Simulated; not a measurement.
# C5H12: single points with varied inputs

Aim: run C5H12 under a spread of inputs, and see what each costs and gives.

Program: an electronic-structure code, Gaussian basis. Level of theory: the settings change from run to run. These are calculated values, not measurements.

## Step 1: The molecule

An earlier PBE0-D4 in a triple-zeta def2 set relaxation fixed the geometry.

SMILES `CCC(C)C`, 17 atoms, charge 0, spin multiplicity 1.

Atoms are counted from 1 here; the program's logs count them from 0.

Bond lengths: C1–C2 1.519 Å, C1–H6 1.092 Å, C1–H7 1.092 Å, C1–H8 1.094 Å, C2–C3 1.527 Å, C2–H9 1.098 Å, C2–H10 1.096 Å, C3–C4 1.522 Å, C3–C5 1.522 Å, C3–H11 1.099 Å, C4–H12 1.093 Å, C4–H13 1.095 Å, C4–H14 1.093 Å, C5–H15 1.092 Å, C5–H16 1.095 Å, C5–H17 1.093 Å. Angles: C2–C1–H6 112.0°, C2–C1–H7 111.1°, C2–C1–H8 111.0°, H6–C1–H7 107.3°, H6–C1–H8 107.6°, H7–C1–H8 107.6°, C1–C2–C3 114.7°, C1–C2–H9 109.7°, C1–C2–H10 109.1°, C3–C2–H9 108.6°, C3–C2–H10 108.4°, H9–C2–H10 105.9°, C2–C3–C4 110.4°, C2–C3–C5 112.3°, C2–C3–H11 107.5°, C4–C3–C5 110.5°, C4–C3–H11 108.0°, C5–C3–H11 108.0° and more.

## Step 2: B97M-V/aug-cc-pVDZ

in.yaml

```yaml
crystal:
  periodic: [false, false, false]
  atoms:
    - {symbol: C, position_ang: [-0.079025, 1.483842, -1.449410]}
    - {symbol: C, position_ang: [0.675537, 0.401039, -0.696813]}
    - {symbol: C, position_ang: [-0.206114, -0.545912, 0.114168]}
    - {symbol: C, position_ang: [0.626514, -1.678463, 0.696812]}
    - {symbol: C, position_ang: [-0.967333, 0.177234, 1.216303]}
    - {symbol: H, position_ang: [-0.591683, 2.170753, -0.772443]}
    - {symbol: H, position_ang: [0.598361, 2.079546, -2.065575]}
    - {symbol: H, position_ang: [-0.832557, 1.048534, -2.112572]}
    - {symbol: H, position_ang: [1.408659, 0.861666, -0.022161]}
    - {symbol: H, position_ang: [1.255917, -0.193633, -1.411319]}
    - {symbol: H, position_ang: [-0.941474, -0.984397, -0.574737]}
    - {symbol: H, position_ang: [0.004682, -2.387792, 1.249013]}
    - {symbol: H, position_ang: [1.378275, -1.287545, 1.390301]}
    - {symbol: H, position_ang: [1.152905, -2.230497, -0.086289]}
    - {symbol: H, position_ang: [-1.631012, 0.948667, 0.820886]}
    - {symbol: H, position_ang: [-0.271540, 0.658257, 1.912026]}
    - {symbol: H, position_ang: [-1.580116, -0.521301, 1.791801]}
basis:
  gaussian: {orbitals: aug-cc-pVDZ}
hamiltonian: {xc: {name: B97M-V}}
output: {forces: true}
```

On the command line:

```
$ dft run in.yaml --threads 2 --pin off --events-out ev --progress --plain --max-ram 32768MiB --backend cpu
```

The log of the run, cut to the lines that bear on the results:

```text
Functional definition: B97M-V
  name "B97M-V"
  cite "Mardirossian & Head-Gordon, J. Chem. Phys. 142, 074111 (2015) doi:10.1063/1.4907719"
  cite "Becke, J. Chem. Phys. 107, 8554 (1997) doi:10.1063/1.475007"
  cite "Vydrov & Van Voorhis, J. Chem. Phys. 133, 244103 (2010) doi:10.1063/1.3521275"
  # Of w^i u^j: cxij and so on, Table III.
[...]
  gx(w, u) = cx00 + cx01*u + cx02*u^2 + (cx10 + cx11*u)*w
  gss(w, u) = css00 + css02*u^2 + css10*w + (css32*w^3 + css42*w^4)*u^2
  gos(w, u) = cos00 + cos01*u + cos03*u^3 + cos10*w + cos32*w^3*u^2
[...]
      + integral(e_c_pw_mod_opposite_spin*gos(b97_w_opposite, b97_u_opposite)) + vv10(b, c)
1950 factors; their error is unknown
[...]
mean field -5382.11166486 eV, -197.7889555572 hartree, gradient 1.2e-5 eV, S^2 0.000000; 0 other end points of the search recorded, 0 dependent functions left out
[...]
reference -5382.11182492 eV, -197.7889614392 hartree; 21, 21 occupied and 202, 202 virtual orbitals, 1950 factors
Total energy: -5382.11182492 eV, -197.7889614392 hartree
Atom 0 at    -0.079025     1.483842    -1.449410 Å, force     0.030704    -0.028978     0.034962 eV/Å
Atom 1 at     0.675537     0.401039    -0.696813 Å, force    -0.066920    -0.003762    -0.003451 eV/Å
Atom 2 at    -0.206114    -0.545912     0.114168 Å, force     0.057630     0.021055     0.037633 eV/Å
Atom 3 at     0.626514    -1.678463     0.696812 Å, force    -0.045327     0.032934    -0.032657 eV/Å
Atom 4 at    -0.967333     0.177234     1.216303 Å, force     0.015963    -0.019363    -0.058842 eV/Å
Atom 5 at    -0.591683     2.170753    -0.772443 Å, force    -0.022012     0.040727     0.024968 eV/Å
Atom 6 at     0.598361     2.079546    -2.065575 Å, force     0.016890     0.028494    -0.026519 eV/Å
Atom 7 at    -0.832557     1.048534    -2.112572 Å, force    -0.041250    -0.025066    -0.033981 eV/Å
Atom 8 at     1.408659     0.861666    -0.022161 Å, force     0.047517     0.021756     0.052889 eV/Å
Atom 9 at     1.255917    -0.193633    -1.411319 Å, force     0.036097    -0.033278    -0.035914 eV/Å
Atom 10 at    -0.941474    -0.984397    -0.574737 Å, force    -0.052978    -0.028042    -0.053981 eV/Å
Atom 11 at     0.004682    -2.387792     1.249013 Å, force    -0.021306    -0.037103     0.028506 eV/Å
Atom 12 at     1.378275    -1.287545     1.390301 Å, force     0.040022     0.026746     0.038553 eV/Å
Atom 13 at     1.152905    -2.230497    -0.086289 Å, force     0.028930    -0.031408    -0.031631 eV/Å
Atom 14 at    -1.631012     0.948667     0.820886 Å, force    -0.038146     0.033902    -0.005332 eV/Å
Atom 15 at    -0.271540     0.658257     1.912026 Å, force     0.045125     0.025970     0.034946 eV/Å
Atom 16 at    -1.580116    -0.521301     1.791801 Å, force    -0.030937    -0.024583     0.029852 eV/Å
Dipole moment:    -0.007797    -0.006048    -0.021412 e Å
```

Run time: 39 s. Hardware: 2 threads of AMD EPYC 7R13, shared host.

Largest force 0.081 eV/Å, dipole 0.11 D.

## Step 3: BHLYP/6-31++G**

Set apart from the defaults: unrestricted orbitals, atoms shaken by 0.08 Å.

in.yaml

```yaml
crystal:
  periodic: [false, false, false]
  atoms:
    - {symbol: C, position_ang: [-0.094633, 1.526257, -1.455852]}
    - {symbol: C, position_ang: [0.714551, 0.427878, -0.819868]}
    - {symbol: C, position_ang: [-0.131256, -0.547756, 0.187913]}
    - {symbol: C, position_ang: [0.601250, -1.653282, 0.621178]}
    - {symbol: C, position_ang: [-1.016380, 0.339356, 1.134109]}
    - {symbol: H, position_ang: [-0.648510, 2.206175, -0.904842]}
    - {symbol: H, position_ang: [0.542000, 2.012216, -1.965857]}
    - {symbol: H, position_ang: [-0.870655, 1.024324, -2.164408]}
    - {symbol: H, position_ang: [1.344387, 0.807898, -0.084221]}
    - {symbol: H, position_ang: [1.310492, -0.342728, -1.479192]}
    - {symbol: H, position_ang: [-0.972520, -1.157697, -0.629704]}
    - {symbol: H, position_ang: [0.120339, -2.395680, 1.256953]}
    - {symbol: H, position_ang: [1.362941, -1.262650, 1.268468]}
    - {symbol: H, position_ang: [1.263738, -2.369847, 0.007673]}
    - {symbol: H, position_ang: [-1.622131, 0.997315, 0.636864]}
    - {symbol: H, position_ang: [-0.310571, 0.677061, 1.814400]}
    - {symbol: H, position_ang: [-1.516876, -0.618837, 1.779152]}
basis:
  gaussian: {orbitals: "6-31++G**"}
magnetization: {spin_polarized: true, initial_magnetization: 0}
hamiltonian: {xc: {name: BHLYP}}
output: {forces: true}
```

The command is unchanged.

The log of the run, cut to the lines that bear on the results:

```text
Functional definition: BHLYP
  name "BHLYP"
  cite "Becke, J. Chem. Phys. 98, 1372 (1993) doi:10.1063/1.464304"
  cite "Becke, Phys. Rev. A 38, 3098 (1988) doi:10.1103/PhysRevA.38.3098"
  cite "Lee, Yang & Parr, Phys. Rev. B 37, 785 (1988) doi:10.1103/PhysRevB.37.785"
[...]
1527 factors; integrals over basis functions are off by at most 7.2e-4 eV
[...]
mean field -5374.80705056 eV, -197.5205159331 hartree, gradient 6.8e-5 eV, S^2 0.000000; 0 other end points of the search recorded, 0 dependent functions left out
[...]
reference -5374.80731419 eV, -197.5205256211 hartree; 21, 21 occupied and 146, 146 virtual orbitals, 1527 factors
Total energy: -5374.80731419 eV, -197.5205256211 hartree
Atom 0 at    -0.094633     1.526257    -1.455852 Å, force    -4.439868    -6.163686    -0.080068 eV/Å
Atom 1 at     0.714551     0.427878    -0.819868 Å, force    -1.361006    -4.061327     1.594383 eV/Å
[...]
Atom 7 at    -0.870655     1.024324    -2.164408 Å, force     1.411284     1.036665     0.994481 eV/Å
Atom 8 at     1.344387     0.807898    -0.084221 Å, force     1.942197     1.129762     0.748736 eV/Å
Atom 9 at     1.310492    -0.342728    -1.479192 Å, force    -1.267201     2.279346     0.747235 eV/Å
Atom 10 at    -0.972520    -1.157697    -0.629704 Å, force     1.848763     2.165408     2.076510 eV/Å
Atom 11 at     0.120339    -2.395680     1.256953 Å, force    -0.747753     0.360478     0.030147 eV/Å
Atom 12 at     1.362941    -1.262650     1.268468 Å, force     0.846984     0.144869     0.914144 eV/Å
Atom 13 at     1.263738    -2.369847     0.007673 Å, force    -1.543084     1.784323    -0.379357 eV/Å
Atom 14 at    -1.622131     0.997315     0.636864 Å, force    -1.543432     1.361788    -0.743115 eV/Å
Atom 15 at    -0.310571     0.677061     1.814400 Å, force     0.859265     1.768270     1.442832 eV/Å
Atom 16 at    -1.516876    -0.618837     1.779152 Å, force     0.318565     3.376077    -1.645582 eV/Å
Dipole moment:     0.089507     0.065109     0.039228 e Å
```

It took 16 s on 2 threads of AMD EPYC 7R13, shared host.

Largest force 10.080 eV/Å, dipole 0.56 D, ⟨S²⟩ 0.000.

## Step 4: RPBE/6-31G

This run has unrestricted orbitals, D4 dispersion.

in.yaml

```yaml
crystal:
  periodic: [false, false, false]
  atoms:
    - {symbol: C, position_ang: [-0.079025, 1.483842, -1.449410]}
    - {symbol: C, position_ang: [0.675537, 0.401039, -0.696813]}
    - {symbol: C, position_ang: [-0.206114, -0.545912, 0.114168]}
    - {symbol: C, position_ang: [0.626514, -1.678463, 0.696812]}
    - {symbol: C, position_ang: [-0.967333, 0.177234, 1.216303]}
    - {symbol: H, position_ang: [-0.591683, 2.170753, -0.772443]}
    - {symbol: H, position_ang: [0.598361, 2.079546, -2.065575]}
    - {symbol: H, position_ang: [-0.832557, 1.048534, -2.112572]}
    - {symbol: H, position_ang: [1.408659, 0.861666, -0.022161]}
    - {symbol: H, position_ang: [1.255917, -0.193633, -1.411319]}
    - {symbol: H, position_ang: [-0.941474, -0.984397, -0.574737]}
    - {symbol: H, position_ang: [0.004682, -2.387792, 1.249013]}
    - {symbol: H, position_ang: [1.378275, -1.287545, 1.390301]}
    - {symbol: H, position_ang: [1.152905, -2.230497, -0.086289]}
    - {symbol: H, position_ang: [-1.631012, 0.948667, 0.820886]}
    - {symbol: H, position_ang: [-0.271540, 0.658257, 1.912026]}
    - {symbol: H, position_ang: [-1.580116, -0.521301, 1.791801]}
basis:
  gaussian: {orbitals: 6-31G}
magnetization: {spin_polarized: true, initial_magnetization: 0}
hamiltonian: {xc: {name: RPBE}, dispersion: d4}
```

Same command.

The log of the run:

```text
Functional definition: RPBE
  name "RPBE"
  cite "Hammer, Hansen & Nørskov, Phys. Rev. B 59, 7413 (1999) doi:10.1103/PhysRevB.59.7413"
  cite "Perdew, Burke & Ernzerhof, Phys. Rev. Lett. 77, 3865 (1996) doi:10.1103/PhysRevLett.77.3865"
  parameter kappa = 0.804
  parameter beta = 0.06672455060314922
  exchange = rpbe_x(kappa = kappa, mu = beta*pi^2/3)
  correlation = pbe_c(beta = beta)
1019 factors; integrals over basis functions are off by at most 1.7e-4 eV
mean field evaluation 1: about -5368.2696 eV, gradient 4.9e1 eV
mean field evaluation 2: about -5353.6524 eV, gradient 6.9e1 eV
mean field evaluation 4: about -5380.5134 eV, gradient 3.2e0 eV
mean field evaluation 8: about -5380.5277 eV, gradient 4.9e-2 eV
mean field evaluation 16: about -5380.5277 eV, gradient 1.5e-5 eV
mean field -5380.52774239 eV, -197.7307474801 hartree, gradient 1.5e-5 eV, S^2 0.000000; 0 other end points of the search recorded, 0 dependent functions left out
reference -5380.52776640 eV, -197.7307483624 hartree; 21, 21 occupied and 48, 48 virtual orbitals, 1019 factors
Total energy: -5381.76100658 eV, -197.7760691032 hartree
```

Run time: 2.5 s. Hardware: 2 threads of AMD EPYC 7R13, shared host.

⟨S²⟩ 0.000.

## Step 5: r2SCAN/def2-mTZVP

This run has atoms shaken by 0.03 Å, a point charge of -1.00 e beside it, rVV10 dispersion, high accuracy, the search for lower states set to light.

in.yaml

```yaml
crystal:
  periodic: [false, false, false]
  atoms:
    - {symbol: C, position_ang: [-0.079518, 1.471711, -1.376844]}
    - {symbol: C, position_ang: [0.708270, 0.413097, -0.684919]}
    - {symbol: C, position_ang: [-0.257996, -0.597711, 0.101184]}
    - {symbol: C, position_ang: [0.629769, -1.650791, 0.690333]}
    - {symbol: C, position_ang: [-0.970619, 0.171829, 1.206962]}
    - {symbol: H, position_ang: [-0.560421, 2.154493, -0.769804]}
    - {symbol: H, position_ang: [0.630535, 2.090880, -2.048773]}
    - {symbol: H, position_ang: [-0.783000, 1.003116, -2.124949]}
    - {symbol: H, position_ang: [1.394420, 0.863194, -0.014314]}
    - {symbol: H, position_ang: [1.262834, -0.154445, -1.426721]}
    - {symbol: H, position_ang: [-0.972049, -0.989805, -0.525145]}
    - {symbol: H, position_ang: [-0.008756, -2.366328, 1.210407]}
    - {symbol: H, position_ang: [1.356974, -1.274636, 1.329364]}
    - {symbol: H, position_ang: [1.134975, -2.219270, -0.061536]}
    - {symbol: H, position_ang: [-1.603443, 0.961123, 0.779274]}
    - {symbol: H, position_ang: [-0.277251, 0.677707, 1.915495]}
    - {symbol: H, position_ang: [-1.587738, -0.588980, 1.802383]}
basis:
  gaussian: {orbitals: def2-mTZVP, point_charges: [{charge: -1.00, position_ang: [5.309, -0.743, 0.586]}]}
hamiltonian: {xc: {name: r2SCAN}, dispersion: rvv10}
accuracy: high
scf: {lower_state_search: light}
```

Same command.

The log of the run, cut to the lines that bear on the results:

```text
Functional definition: r2SCAN+rVV10
  name "r2SCAN+rVV10"
  cite "Furness, Kaplan, Ning, Perdew & Sun, J. Phys. Chem. Lett. 11, 8208 (2020) doi:10.1021/acs.jpclett.0c02405"
  cite "Furness, Kaplan, Ning, Perdew & Sun, J. Phys. Chem. Lett. 11, 9248 (2020) doi:10.1021/acs.jpclett.0c03077"
  cite "Vydrov & Van Voorhis, J. Chem. Phys. 133, 244103 (2010) doi:10.1063/1.3521275"
  cite "Sabatini, Gorni & de Gironcoli, Phys. Rev. B 87, 041108(R) (2013) doi:10.1103/PhysRevB.87.041108"
  cite "Ning et al., Phys. Rev. B 106, 075422 (2022) doi:10.1103/PhysRevB.106.075422"
  parent "r2scan"
[...]
2954 factors; integrals over basis functions are off by at most 5.2e-9 eV
[...]
mean field -5376.89400170 eV, -197.5972099727 hartree, gradient 8.2e-8 eV, S^2 0.000000; 0 other end points of the search recorded, 0 dependent functions left out
reference -5376.89400275 eV, -197.5972100114 hartree; 21, 21 occupied and 110, 110 virtual orbitals, 2954 factors
Total energy: -5376.89400275 eV, -197.5972100114 hartree
```

It took 49 s on 2 threads of AMD EPYC 7R13, shared host.

## Step 6: CCSD/aug-cc-pVTZ

Set apart from the defaults: the search for lower states set to light.

in.yaml

```yaml
crystal:
  periodic: [false, false, false]
  atoms:
    - {symbol: C, position_ang: [-0.079025, 1.483842, -1.449410]}
    - {symbol: C, position_ang: [0.675537, 0.401039, -0.696813]}
    - {symbol: C, position_ang: [-0.206114, -0.545912, 0.114168]}
    - {symbol: C, position_ang: [0.626514, -1.678463, 0.696812]}
    - {symbol: C, position_ang: [-0.967333, 0.177234, 1.216303]}
    - {symbol: H, position_ang: [-0.591683, 2.170753, -0.772443]}
    - {symbol: H, position_ang: [0.598361, 2.079546, -2.065575]}
    - {symbol: H, position_ang: [-0.832557, 1.048534, -2.112572]}
    - {symbol: H, position_ang: [1.408659, 0.861666, -0.022161]}
    - {symbol: H, position_ang: [1.255917, -0.193633, -1.411319]}
    - {symbol: H, position_ang: [-0.941474, -0.984397, -0.574737]}
    - {symbol: H, position_ang: [0.004682, -2.387792, 1.249013]}
    - {symbol: H, position_ang: [1.378275, -1.287545, 1.390301]}
    - {symbol: H, position_ang: [1.152905, -2.230497, -0.086289]}
    - {symbol: H, position_ang: [-1.631012, 0.948667, 0.820886]}
    - {symbol: H, position_ang: [-0.271540, 0.658257, 1.912026]}
    - {symbol: H, position_ang: [-1.580116, -0.521301, 1.791801]}
basis:
  gaussian: {orbitals: aug-cc-pVTZ}
hamiltonian: {xc: {name: HF}}
correlation: {method: ccsd}
scf: {lower_state_search: light}
```

On the command line:

```
$ dft run in.yaml --threads 2 --pin off --events-out ev --progress --plain --max-ram 32768MiB --backend cuda --devices 0, --max-vram 18GiB
```

The log of the run, cut to the lines that bear on the results:

```text
Functional definition: HF
  name "HF"
  cite "Fock, Z. Phys. 61, 126 (1930) doi:10.1007/BF01340294"
  parent pbe
[...]
2801 factors; integrals over basis functions are off by at most 7.5e-4 eV
[...]
mean field -5344.38284749 eV, -196.4024470926 hartree, gradient 6.6e-6 eV, S^2 0.000000; 0 other end points of the search recorded, 0 dependent functions left out
5 core orbitals not correlated: weight in the atoms' cores, before any rotation towards them, 1.000 or more for the frozen orbitals, at most 0.000 for the correlated occupied ones
reference -5344.38284749 eV, -196.4024470926 hartree; 16, 16 occupied and 485, 485 virtual orbitals, 2801 factors
second order -24.76247663 eV of doubles, -0.00000000 eV of singles
cycle   1  -25.69271783 eV  change   -9.3e-1 eV  update   9.1e-2
[...]
cycle   8  -26.36528245 eV  change   -2.7e-6 eV  update   1.5e-5
Total energy: -5370.74812994 eV, -197.3713533516 hartree
```

Run time: 28 s. Hardware: 1 × H100 (card shared with other runs) with 2 threads of AMD EPYC 7R13, shared host; peak host memory 3.3 GiB.

T1 0.009.

## Step 7: B3LYP5/x2c-TZVPPall

Set apart from the defaults: unrestricted orbitals, high accuracy.

Changes to in.yaml since step 6:

```diff
@@ -21,5 +21,5 @@
 basis:
-  gaussian: {orbitals: aug-cc-pVTZ}
-hamiltonian: {xc: {name: HF}}
-correlation: {method: ccsd}
-scf: {lower_state_search: light}
+  gaussian: {orbitals: x2c-TZVPPall}
+magnetization: {spin_polarized: true, initial_magnetization: 0}
+hamiltonian: {xc: {name: B3LYP5}}
+accuracy: high
```

Launched as before.

The log of the run, cut to the lines that bear on the results:

```text
Functional definition: B3LYP5
  name "B3LYP5"
  cite "Stephens, Devlin, Chabalowski & Frisch, J. Phys. Chem. 98, 11623 (1994) doi:10.1021/j100096a001"
  cite "Becke, Phys. Rev. A 38, 3098 (1988) doi:10.1103/PhysRevA.38.3098"
  cite "Lee, Yang & Parr, Phys. Rev. B 37, 785 (1988) doi:10.1103/PhysRevB.37.785"
  cite "Vosko, Wilk & Nusair, Can. J. Phys. 58, 1200 (1980) doi:10.1139/p80-159"
[...]
5932 factors; integrals over basis functions are off by at most 4.8e-8 eV
[...]
mean field -5381.72906461 eV, -197.7748952574 hartree, gradient 2.3e-8 eV, S^2 0.000000; 0 other end points of the search recorded, 0 dependent functions left out
reference -5381.72911543 eV, -197.7748971252 hartree; 21, 21 occupied and 302, 302 virtual orbitals, 5932 factors
Total energy: -5381.72911543 eV, -197.7748971252 hartree
Relativity: scalar
```

Wall time 16 s (1 × H100 (card shared with other runs) with 2 threads of AMD EPYC 7R13, shared host); peak host memory 1.4 GiB.

⟨S²⟩ 0.000.

## Step 8: RPBE/aug-cc-pVDZ

Options: unrestricted orbitals, atoms shaken by 0.03 Å.

in.yaml

```yaml
crystal:
  periodic: [false, false, false]
  atoms:
    - {symbol: C, position_ang: [-0.085517, 1.459009, -1.421109]}
    - {symbol: C, position_ang: [0.702993, 0.387330, -0.653585]}
    - {symbol: C, position_ang: [-0.188457, -0.516600, 0.163299]}
    - {symbol: C, position_ang: [0.684868, -1.653528, 0.681569]}
    - {symbol: C, position_ang: [-0.965659, 0.172876, 1.230288]}
    - {symbol: H, position_ang: [-0.564924, 2.155194, -0.837233]}
    - {symbol: H, position_ang: [0.623558, 2.058722, -2.063443]}
    - {symbol: H, position_ang: [-0.850553, 1.034566, -2.132540]}
    - {symbol: H, position_ang: [1.400317, 0.837536, -0.068210]}
    - {symbol: H, position_ang: [1.268075, -0.188648, -1.394187]}
    - {symbol: H, position_ang: [-0.993744, -1.011979, -0.537404]}
    - {symbol: H, position_ang: [-0.017622, -2.411856, 1.238784]}
    - {symbol: H, position_ang: [1.452118, -1.355772, 1.370995]}
    - {symbol: H, position_ang: [1.181035, -2.239652, -0.085974]}
    - {symbol: H, position_ang: [-1.586945, 0.939699, 0.850986]}
    - {symbol: H, position_ang: [-0.306848, 0.696555, 1.924509]}
    - {symbol: H, position_ang: [-1.533247, -0.547469, 1.748899]}
basis:
  gaussian: {orbitals: aug-cc-pVDZ}
magnetization: {spin_polarized: true, initial_magnetization: 0}
hamiltonian: {xc: {name: RPBE}}
```

On the command line:

```
$ dft run in.yaml --threads 2 --pin off --events-out ev --progress --plain --max-ram 32768MiB --backend cpu
```

The log of the run:

```text
Functional definition: RPBE
  name "RPBE"
  cite "Hammer, Hansen & Nørskov, Phys. Rev. B 59, 7413 (1999) doi:10.1103/PhysRevB.59.7413"
  cite "Perdew, Burke & Ernzerhof, Phys. Rev. Lett. 77, 3865 (1996) doi:10.1103/PhysRevLett.77.3865"
  parameter kappa = 0.804
  parameter beta = 0.06672455060314922
  exchange = rpbe_x(kappa = kappa, mu = beta*pi^2/3)
  correlation = pbe_c(beta = beta)
1950 factors; their error is unknown
mean field evaluation 1: about -5357.2797 eV, gradient 6.9e1 eV
mean field evaluation 2: about -5237.3477 eV, gradient 1.5e2 eV
mean field evaluation 4: about -5380.6478 eV, gradient 1.4e1 eV
mean field evaluation 8: about -5381.5980 eV, gradient 2.6e-1 eV
mean field evaluation 16: about -5381.5447 eV, gradient 4.9e-4 eV
mean field -5381.54474856 eV, -197.7681217676 hartree, gradient 3.8e-5 eV, S^2 0.000000; 0 other end points of the search recorded, 0 dependent functions left out
reference -5381.54486589 eV, -197.7681260794 hartree; 21, 21 occupied and 202, 202 virtual orbitals, 1950 factors
Total energy: -5381.54486589 eV, -197.7681260794 hartree
```

It took 10 s on 2 threads of AMD EPYC 7R13, shared host.

⟨S²⟩ 0.000.

(Part 1 of 2 ends here.)
